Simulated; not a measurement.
**Pressure gauges and gaskets: equation-of-state parameters at work**

Candidates compared on computed values. Bulk modulus and its pressure derivative give the pressure that a small compression needs; a soft, simple solid makes a sensitive pressure gauge, a stiff one a good anvil or seat.

The reference row is MgO. Hydrostatic compression by 2 % of the volume (V₀/V = 1.0204), no change of phase.

Levels of theory: B₀, B₀′: r²SCAN, Birch–Murnaghan fit of energy against volume; volume per atom: r²SCAN, relaxed cell.

Working rules: linear estimate = B₀ × compression; P = (B₀/B₀′)[(V₀/V)^B₀′ − 1]; modulus under load = B₀ + B₀′P; relative pressure = P/P_ref.

```tsv
crystal	B₀ (GPa)	B₀′	V (Å³/atom)	measured B₀ (GPa)	linear estimate (GPa)	Murnaghan pressure (GPa)	modulus there (GPa)	pressure (relative)
NiAl (CsCl type)	176	4.3	11.74	156	3.5	3.713	192	1.06
MgTl (CsCl type)	39.7	4.2	24.08	–	0.79	0.8367	43.2	0.24
MgO (rock salt), reference	167	4.1	9.29	170	3.3	3.516	181	1.00
PbS (rock salt)	57.8	4.3	26.66	–	1.2	1.219	63.0	0.35
SrTl (CsCl type)	29.9	4.7	33.65	–	0.60	0.6334	32.9	0.180
```

Runs started from generated or typed cells of the structure named: NiAl; MgO; PbS. Not checked to be the ambient phase: MgTl (CsCl type); SrTl (CsCl type). Run without spin polarisation: NiAl. Spin–orbit coupling is left out unless named.

For MgTl (CsCl type), step by step:

linear estimate: 39.7 × 2/100 = 0.79 GPa; P = (39.7/4.2) × (1.0204^4.2 − 1) = 0.8367 GPa; modulus there: 39.7 + 4.2 × 0.8367 = 43.2 GPa; relative pressure: 0.8367/3.516 = 0.24.

By relative pressure (highest first): NiAl (1.06 ± 0.053) ≈ MgO (1.00 ± 0.050), PbS (0.35 ± 0.017), MgTl (CsCl type) (0.24 ± 0.012), SrTl (CsCl type) (0.180 ± 0.0090). The ± follows from allowances picked for this note (B₀ 5 %, B₀′ 0.4), carried to first order and added in quadrature, each row's own inputs moving alone; ≈ joins neighbours closer than their two ± added in quadrature.

B₀, computed minus measured: NiAl +13 %, MgO −2 %. The miss passes 2.5 times the allowance (10 % at least for gaps, and where none is set) for NiAl; the cause may lie in the method, in the phase or state computed, or in the measured entry.

B₀′ is the least certain number of such a fit, often by half a unit. Where several phases of a formula are at hand, those over 0.1 eV/atom above the lowest were not drawn (by r²SCAN where it compared them, else by the largest value; a layered or molecular lowest phase counts only with a dispersion term); other phases could lie lower still. Rows were sampled with a lean to familiar crystals, related or not, whatever their agreement with measurement; tables with many equal figures were not kept. Limits of the draw: no layered crystals, B₀′ of 2 to 8; no unfamiliar magnets, and cubic perovskites only if shown or known to be stable. As a rule kept out of such tables: 4f compounds, open-shell compounds run without a Hubbard term, cells found unstable in the tests at hand, cells close to a higher symmetry, and runs set to a pressure or over 12 % in volume from the crystal's fullest run. A dash marks a value that is not given here.

A measured value of the kinds listed is shown where the reference table holds a checked lead value of that kind for the structure, not marked there as doubtful, approximate or recalled, whatever its agreement with ours; values from the Materials Project, the COD, web pages and sources after 2024 are not used, and direct gaps only where our runs find the gap direct. Sources of the measured entries: NiAl B₀ (room temperature), as given in arXiv:1910.09660. MgO B₀ (static lattice; 0 K value with the zero-point phonon effect removed), as given in Mejia-Rodriguez et al. 2018, arXiv:1807.09216. Differences from them hold thermal and zero-point effects unless the basis says static lattice.
